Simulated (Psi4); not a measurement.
# C5H6 (Cyclopropylacetylene) at M06-L/def2-SVP

What is the energy change on altering one bond length of C5H6 (Cyclopropylacetylene) at M06-L/def2-SVP? 

Program for the calculation: Psi4 1.11.

**The experiment to reproduce.**

NIST CCCBDB quotes, for the gas: dipole moment 0.89 D.

How close the calculation comes is told below.

## 1. The structure to begin with

C5H6: 11 atoms, total charge 0, spin state singlet. SMILES: `C#CC1CC1`. The shape is that of a PBE0-D4/def2-TZVP optimisation.

Bond lengths: C1–C2 1.202 Å, C2–C3 1.431 Å, C3–C4 1.509 Å, C3–C5 1.509 Å, C4–C5 1.490 Å, C1–H6 1.064 Å, C3–H7 1.085 Å, C4–H8 1.082 Å, C4–H9 1.082 Å, C5–H10 1.082 Å, C5–H11 1.082 Å. Some angles: C1–C2–C3 179.7°, C2–C3–C4 119.7°, C2–C3–C5 119.7°, C4–C3–C5 59.2°, C3–C4–C5 60.4°, C3–C5–C4 60.4°, C2–C1–H6 179.9°, C2–C3–H7 114.7°, C4–C3–H7 116.2°, C5–C3–H7 116.2°.

## 2. A single-point energy at M06-L/def2-SVP

Input file run.py:

```python
import psi4

psi4.set_memory(1600000000)
psi4.set_num_threads(1)
psi4.core.set_output_file('c5h6.out', False)

geom = psi4.geometry("""
0 1
C     -1.66305348     4.40432799     0.36320536
C     -0.48033059     2.47174287     0.51649994
C      0.91935176     0.16569119     0.69154528
C     -0.45846646    -2.33024018     0.66112068
C      1.07865567    -1.56427749    -1.56907740
H     -2.70733503     6.11708126     0.23031982
H      2.58875472     0.26340892     1.87661143
H      0.25940271    -3.80369744     1.88511519
H     -2.49492981    -2.25423540     0.49748930
H      2.86556180    -2.50475639    -1.89615119
H      0.09238871    -0.96500754    -3.25667841
units bohr
symmetry c1
no_reorient
no_com
""")

options = {'basis': 'def2-SVP', 'puream': True, 'e_convergence': 1e-09, 'd_convergence': 1e-08, 'scf_type': 'pk', 'dft_radial_points': 99, 'dft_spherical_points': 590}
psi4.set_options(options)

energy_value, wavefunction = psi4.energy("m06-l", molecule=geom, return_wfn=True)
psi4.oeprop(wavefunction, "MAYER_INDICES", "DIPOLE", "QUADRUPOLE")
print(f'total energy {energy_value:.8f} hartree = {energy_value * 27.211386:.5f} eV')
```

Started as:

```console
$ python run.py
```

c5h6.out:

```text
=> Loading Basis Set <=

    Name: DEF2-SVP
    Role: ORBITAL
    Keyword: BASIS

         ---------------------------------------------------------
                                   SCF
                              RKS Reference
                        1 Threads,   1525 MiB Core
         ---------------------------------------------------------

  ==> Geometry <==

    Molecular point group: c1
    Full point group: C1

    Geometry (in Bohr), charge = 0, multiplicity = 1:

       Center              X                  Y                   Z               Mass
    ------------   -----------------  -----------------  -----------------  -----------------
         C           -1.663053480000     4.404327990000     0.363205360000    12.000000000000
         C           -0.480330590000     2.471742870000     0.516499940000    12.000000000000
         C            0.919351760000     0.165691190000     0.691545280000    12.000000000000
         C           -0.458466460000    -2.330240180000     0.661120680000    12.000000000000
         C            1.078655670000    -1.564277490000    -1.569077400000    12.000000000000
         H           -2.707335030000     6.117081260000     0.230319820000     1.007825032230
         H            2.588754720000     0.263408920000     1.876611430000     1.007825032230
         H            0.259402710000    -3.803697440000     1.885115190000     1.007825032230
         H           -2.494929810000    -2.254235400000     0.497489300000     1.007825032230
         H            2.865561800000    -2.504756390000    -1.896151190000     1.007825032230
         H            0.092388710000    -0.965007540000    -3.256678410000     1.007825032230

  Running in c1 symmetry.

  Rotational constants: A =      0.53280  B =      0.10871  C =      0.10354 [cm^-1]
  Rotational constants: A =  15972.90696  B =   3259.01288  C =   3103.90770 [MHz]
  Nuclear repulsion =  148.069334954102402

  Charge       = 0
  Multiplicity = 1
  Electrons    = 36
  Nalpha       = 18
  Nbeta        = 18

  ==> Algorithm <==

  SCF Algorithm Type is PK.
  DIIS enabled.
  MOM disabled.
  Fractional occupation disabled.
  Guess Type is SAD.
  Energy threshold   = 1.00e-09
  Density threshold  = 1.00e-08
  Integral threshold = 1.00e-12

  ==> Primary Basis <==

  Basis Set: DEF2-SVP
    Blend: DEF2-SVP
    Number of shells: 48
    Number of basis functions: 100
    Number of Cartesian functions: 105
    Spherical Harmonics?: true
    Max angular momentum: 2

  ==> DFT Potential <==

   => LibXC <=

    Version 7.1.2

   => Composite Functional: M06-L <=

    M06-L Meta-GGA XC Functional

    Deriv               =              1
    GGA                 =           TRUE
    Meta                =           TRUE

    Exchange Hybrid     =          FALSE
    MP2 Hybrid          =          FALSE

   => Exchange Functionals <=

    1.0000   XC_MGGA_X_M06_L

   => Correlation Functionals <=

    1.0000   XC_MGGA_C_M06_L

   => LibXC Density Thresholds  <==

    XC_MGGA_C_M06_L:  1.00E-12
    XC_MGGA_X_M06_L:  1.00E-15

   => Molecular Quadrature <=

    Radial Scheme          =       TREUTLER
    Pruning Scheme         =           NONE
    Nuclear Scheme         =       TREUTLER

    Blocking Scheme        =         OCTREE
    BS radius alpha        =              1
    Pruning alpha          =              1
    Radial Points          =             99
    Spherical Points       =            590
    Total Points           =         602177
    Total Blocks           =           4265
    Max Points             =            256
    Max Functions          =             99
    Weights Tolerance      =       1.00E-15

  ==> Integral Setup <==

  Using in-core PK algorithm.
   Calculation information:
      Number of atoms:                  11
      Number of AO shells:              48
      Number of primitives:             90
      Number of atomic orbitals:       105
      Number of basis functions:       100

      Integral cutoff                 1.00e-12
      Number of threads:                 1

  Performing in-core PK
  Using 25507550 doubles for integral storage.
  We computed 644722 shell quartets total.
  Whereas there are 692076 unique shell quartets.

  ==> DiskJK: Disk-Based J/K Matrices <==

    J tasked:                  Yes
    K tasked:                   No
    wK tasked:                  No
    Memory [MiB]:              762
    Schwarz Cutoff:          1E-12

  Cached 10.0% of DFT collocation blocks in 0.348 [GiB].

  Minimum eigenvalue in the overlap matrix is 6.9519452945E-04.
  Reciprocal condition number of the overlap matrix is 1.0761962849E-04.
    Using symmetric orthogonalization.

  ==> Pre-Iterations <==

  SCF Guess: Superposition of Atomic Densities via on-the-fly atomic UHF (no occupation information).

   -------------------------
    Irrep   Nso     Nmo
   -------------------------
     A        100     100
   -------------------------
    Total     100     100
   -------------------------

  ==> Iterations <==

                        Total Energy        Delta E     RMS |[F,P]|

   @RKS iter SAD:  -193.40179806147944   -1.93402e+02   0.00000e+00
   @RKS iter   1:  -193.47257014866466   -7.07721e-02   8.01471e-03 ADIIS/DIIS
   @RKS iter   2:  -193.23937620162300    2.33194e-01   1.06696e-02 ADIIS/DIIS
   @RKS iter   3:  -193.82551011537959   -5.86134e-01   2.94428e-03 ADIIS/DIIS
   @RKS iter   4:  -193.86655371017019   -4.10436e-02   1.21890e-03 ADIIS/DIIS
   @RKS iter   5:  -193.87381204525164   -7.25834e-03   2.61267e-04 ADIIS/DIIS
   @RKS iter   6:  -193.87416420833102   -3.52163e-04   7.60910e-05 DIIS
   @RKS iter   7:  -193.87419398439380   -2.97761e-05   2.11031e-05 DIIS
   @RKS iter   8:  -193.87419616622526   -2.18183e-06   6.67123e-06 DIIS
   @RKS iter   9:  -193.87419637741834   -2.11193e-07   1.61708e-06 DIIS
   @RKS iter  10:  -193.87419639147825   -1.40599e-08   2.38746e-07 DIIS
   @RKS iter  11:  -193.87419639181002   -3.31767e-10   2.67607e-08 DIIS
   @RKS iter  12:  -193.87419639181408   -4.06430e-12   4.20193e-09 DIIS
  Energy and wave function converged.

  ==> Post-Iterations <==

   Electrons on quadrature grid:
      Ntotal   =   35.9999970155 ; deviation = -2.985e-06

    Orbital Energies [Eh]
    ---------------------

    Doubly Occupied:

       1A    -10.091034     2A    -10.073536     3A    -10.073432
       4A    -10.057321     5A    -10.047259     6A     -0.836326
       7A     -0.695648     8A     -0.596413     9A     -0.568066
      10A     -0.496654    11A     -0.465260    12A     -0.447841
      13A     -0.365196    14A     -0.340958    15A     -0.316713
      16A     -0.302070    17A     -0.242622    18A     -0.227128

    Virtual:

      19A      0.020009    20A      0.023806    21A      0.073656
      22A      0.086446    23A      0.107468    24A      0.115156
      25A      0.135021    26A      0.148788    27A      0.183943
      28A      0.217734    29A      0.238704    30A      0.251279
      31A      0.279304    32A      0.338408    33A      0.408555
      34A      0.459820    35A      0.471433    36A      0.488319
      37A      0.509562    38A      0.542585    39A      0.566823
      40A      0.568328    41A      0.596604    42A      0.600892
      43A      0.612666    44A      0.636138    45A      0.637372
      46A      0.653511    47A      0.660346    48A      0.675764
      49A      0.686420    50A      0.746636    51A      0.805740
      52A      0.820742    53A      0.856837    54A      0.872863
      55A      0.936170    56A      1.032576    57A      1.206200
      58A      1.239991    59A      1.279458    60A      1.342969
      61A      1.438591    62A      1.470661    63A      1.480003
      64A      1.518699    65A      1.534869    66A      1.580579
      67A      1.581497    68A      1.671174    69A      1.679800
      70A      1.699451    71A      1.740785    72A      1.763306
      73A      1.829094    74A      1.854037    75A      1.865261
      76A      1.933920    77A      1.965798    78A      1.996098
      79A      2.019294    80A      2.105981    81A      2.132382
      82A      2.173993    83A      2.202703    84A      2.236958
      85A      2.290685    86A      2.312059    87A      2.430184
      88A      2.519134    89A      2.543816    90A      2.663442
      91A      2.748065    92A      2.773988    93A      2.814878
      94A      2.842520    95A      2.972163    96A      2.982983
      97A      3.063716    98A      3.101294    99A      3.153574
     100A      3.805123

    Final Occupation by Irrep:
              A
    DOCC [    18 ]
    NA   [    18 ]
    NB   [    18 ]

  @RKS Final Energy:  -193.87419639181408

   => Energetics <=

    Nuclear Repulsion Energy =            148.0693349541024020
    One-Electron Energy =                -552.1763128374245753
    Two-Electron Energy =                 239.5285527587010392
    DFT Exchange-Correlation Energy =     -29.2957712671929151
    Empirical Dispersion Energy =           0.0000000000000000
    VV10 Nonlocal Energy =                  0.0000000000000000
    Total Energy =                       -193.8741963918140812

Computation Completed

Properties will be evaluated at   0.000000,   0.000000,   0.000000 [a0]

Properties computed using the SCF density matrix

 Multipole Moments:

 ------------------------------------------------------------------------------------
     Multipole            Electronic (a.u.)      Nuclear  (a.u.)        Total (a.u.)
 ------------------------------------------------------------------------------------

 L = 1.  Multiply by 2.5417464519 to convert [e a0] to [Debye]
 Dipole X            :          3.1448835           -3.0192155            0.1256680
 Dipole Y            :        -16.1003697           15.7362597           -0.3641100
 Dipole Z            :         -3.3546855            3.3164693           -0.0382162
 Magnitude           :                                                    0.3870775

 ------------------------------------------------------------------------------------

	total time  =         77 seconds =       1.28 minutes

Properties will be evaluated at   0.000000,   0.000000,   0.000000 [a0]
OEProp: No title given, name of density matrix used for the following properties is 'SCF density'

 Multipole Moments:

 ------------------------------------------------------------------------------------
     Multipole            Electronic (a.u.)      Nuclear  (a.u.)        Total (a.u.)
 ------------------------------------------------------------------------------------

 L = 1.  Multiply by 2.5417464519 to convert [e a0] to [Debye]
 Dipole X            :          3.1448835           -3.0192155            0.1256680
 Dipole Y            :        -16.1003697           15.7362597           -0.3641100
 Dipole Z            :         -3.3546855            3.3164693           -0.0382162
 Magnitude           :                                                    0.3870775

 L = 2.  Multiply by 1.3450342976 to convert [e a0^2] to [Debye ang]
 Quadrupole XX       :        -81.1300142           59.8354280          -21.2945862
 Quadrupole XY       :         70.6166871          -72.3795358           -1.7628487
 Quadrupole XZ       :         16.1642496          -15.5237409            0.6405087
 Quadrupole YY       :       -285.8694514          264.7151317          -21.1543197
 Quadrupole YZ       :        -25.4815540           24.9323476           -0.5492064
 Quadrupole ZZ       :        -67.0795347           44.2332740          -22.8462607
 Traceless XX        :         63.5629859          -63.0925166            0.4704693
 Traceless YY        :       -141.1764513          141.7871872            0.6107359
 Traceless ZZ        :         77.6134654          -78.6946706           -1.0812052

 ------------------------------------------------------------------------------------

  Mayer Bond Indices:

  Irrep: 1 Size: 11 x 11

                 1                   2                   3                   4                   5

    1     0.00000000000000     2.53139207670632    -0.04436032728210     0.03266454430408     0.03267598558275
    2     2.53139207670632     0.00000000000000     0.99311096571185    -0.01301874947020    -0.01300671119240
    3    -0.04436032728210     0.99311096571185     0.00000000000000     0.94518191093997     0.94508138552042
    4     0.03266454430408    -0.01301874947020     0.94518191093997     0.00000000000000     0.99381014116274
    5     0.03267598558275    -0.01300671119240     0.94508138552042     0.99381014116274     0.00000000000000
    6     1.03397820161691    -0.03820694484385     0.00210973483213     0.00047138757363     0.00047108703636
    7     0.02421594987194     0.01144253776691     0.92802813265625     0.00077568729383     0.00078106863801
    8     0.00463457784153     0.00469102977690     0.00777977775149     0.95493616339362     0.00561050638542
    9     0.00292122486082    -0.00269245024452     0.01746632155445     0.96020153115623     0.00111566071745
   10     0.00463885442647     0.00468153106994     0.00779557348754     0.00561058068204     0.95491853580101
   11     0.00291858784260    -0.00265780445536     0.01737328556281     0.00112718307566     0.96025608342173

                 6                   7                   8                   9                  10

    1     1.03397820161691     0.02421594987194     0.00463457784153     0.00292122486082     0.00463885442647
    2    -0.03820694484385     0.01144253776691     0.00469102977690    -0.00269245024452     0.00468153106994
    3     0.00210973483213     0.92802813265625     0.00777977775149     0.01746632155445     0.00779557348754
    4     0.00047138757363     0.00077568729383     0.95493616339362     0.96020153115623     0.00561058068204
    5     0.00047108703636     0.00078106863801     0.00561050638542     0.00111566071745     0.95491853580101
    6     0.00000000000000     0.00020600982336     0.00005816354293     0.00004958692572     0.00005809791885
    7     0.00020600982336     0.00000000000000     0.00012455413393     0.00644198673594     0.00012722429295
    8     0.00005816354293     0.00012455413393     0.00000000000000    -0.00430561782826     0.00055938981128
    9     0.00004958692572     0.00644198673594    -0.00430561782826     0.00000000000000     0.00668819882146
   10     0.00005809791885     0.00012722429295     0.00055938981128     0.00668819882146     0.00000000000000
   11     0.00004956594444     0.00645280483773     0.00668505208240     0.00031837299177    -0.00430188192718

                11

    1     0.00291858784260
    2    -0.00265780445536
    3     0.01737328556281
    4     0.00112718307566
    5     0.96025608342173
    6     0.00004956594444
    7     0.00645280483773
    8     0.00668505208240
    9     0.00031837299177
   10    -0.00430188192718
   11     0.00000000000000

  Atomic Valences:

 #  #
 Irrep: 1
      1:    3.625679675771325
      2:    3.475735480825572
      3:    3.819566760734804
      4:    3.881760380111587
      5:    3.881713743073488
      6:    0.999244890370476
      7:    0.978595956050849
      8:    0.980773596891241
      9:    0.988204815691057
     10:    0.980776104384358
     11:    0.988221249376597
```

Standard output:

```text
total energy -193.87419639 hartree = -5275.58559 eV
```

It took 79 s on 1 thread of Intel Xeon Platinum 8259CL at 2.50GHz (Skylake/Cascade Lake), shared host; peak memory 0.8 GiB.

(Part 1 of 2 ends here.)
